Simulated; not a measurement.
# Data sheet: Te (DFT)

Te:
```
Te
1.0
    4.51749     0.00000     0.00000
   -2.25875     3.91226     0.00000
    0.00000     0.00000     5.92336
Te
3
Cartesian
  1.17768   0.00000   1.97445
 -0.58884   1.01990   3.94890
  1.66991   2.89236   0.00000
```

Space group P3_121 (No. 152), trigonal Se type; conventional cell a = 4.5175 Å, b = 4.5175 Å, c = 5.9234 Å, α = 90.00°, β = 90.00°, γ = 120.00°.

Method: r²SCAN+D4 (plane waves, PAW). The cell and atoms are relaxed at this level. Other levels are named where they apply.

**Cell and energy**

Volume per atom: 34.90 Å³
Density: 6.07 g/cm³

**Electronic structure**

* **Band gap**: 0.41 eV (indirect)
* **Valence-band maximum**: on the H–K line, 6 % of the way from H
* **Conduction-band minimum**: at H (2 equivalent valleys)
* **Smallest direct gap on the standard path**: 0.43 eV
* **Electron effective mass**: 0.079 mₑ (isotropic)
* **Hole effective mass**: 0.12, 0.21, 0.21 mₑ (principal values)
* **HSE06 gap on the r²SCAN+D4 cell**: 0.69 eV
* **Gap with spin–orbit coupling**: 0.22 eV

**Mechanics**

- Bulk modulus (Birch–Murnaghan fit) = 17.2 GPa
- Pressure derivative B′ = 9.4
- Elastic constants (relaxed ions, GPa) = C11 = 27.5, C12 = 6.8, C13 = 20.3, C14 = 10.7, C33 = 67.2, C44 = 29.2
- Mechanical stability = stable (all eigenvalues of C positive)
- Hill bulk and shear moduli = 20.5 and 14.2 GPa
- Young's modulus = 34.5 GPa
- Poisson's ratio = 0.22
- Debye temperature from the elastic constants = 154 K
- Piezoelectric stress constants (proper, relaxed ions, C/m²) = e11 = -0.99, e12 = e26 = 0.99, e14 = -0.25, e25 = 0.25

**Phonons**

- Highest zone-centre frequency = 140 cm⁻¹
- Zone-centre stability = no imaginary mode at Γ
- Dynamical stability on the path = stable (no imaginary branch)
- Zero-point energy = 16.3 meV/atom
- Vibrational entropy at 300 K = 49.8 J/(K·mol of atoms)

Measured values beside these (the calculation is for a static lattice, so differences also hold thermal and zero-point effects unless the basis says static lattice):

| quantity | measured | r²SCAN+D4 | basis and source |
|---|---|---|---|
| gap (eV) | 0.33 | 0.41 (0.22 with spin–orbit coupling); HSE06 0.69 | compiled measured gap; kind and temperature not stated; temperature not stated; as given in Manish Kothakonda, Aaron D. Kaplan, Eric B. Isaacs et al., ACS Materials Au (2022), arXiv:2208.02841 |
| V (Å³/atom) | 33.30 | 34.90 | static lattice; 0 K; as given in K. Lejaeghere, V. Van Speybroeck, G. Van Oost et al., Critical reviews in solid state and materials sciences (2013), arXiv:1204.2733 |
| B₀ (GPa) | 19.0 | 17.2 | temperature not stated; as given in Seho Yi, Zhili Zhu, Xiaolin Cai et al., Inorganic Chemistry (2018), arXiv:1712.00894 |
| C11 (GPa) | 33.0 | 27.5 | temperature not stated; as given in Seho Yi, Zhili Zhu, Xiaolin Cai et al., Inorganic Chemistry (2018), arXiv:1712.00894 |
| C12 (GPa) | 8.0 | 6.8 | temperature not stated; as given in Seho Yi, Zhili Zhu, Xiaolin Cai et al., Inorganic Chemistry (2018), arXiv:1712.00894 |
| C13 (GPa) | 26.0 | 20.3 | temperature not stated; as given in Seho Yi, Zhili Zhu, Xiaolin Cai et al., Inorganic Chemistry (2018), arXiv:1712.00894 |
| C33 (GPa) | 72.0 | 67.2 | temperature not stated; as given in Seho Yi, Zhili Zhu, Xiaolin Cai et al., Inorganic Chemistry (2018), arXiv:1712.00894 |
| C44 (GPa) | 31.0 | 29.2 | temperature not stated; as given in Seho Yi, Zhili Zhu, Xiaolin Cai et al., Inorganic Chemistry (2018), arXiv:1712.00894 |

The cell was relaxed with r²SCAN+D4 under the symmetry of its start. Scalar-relativistic: spin–orbit coupling is off unless named, which matters more the heavier the elements.

Potentials: the later of the program's two PAW sets.
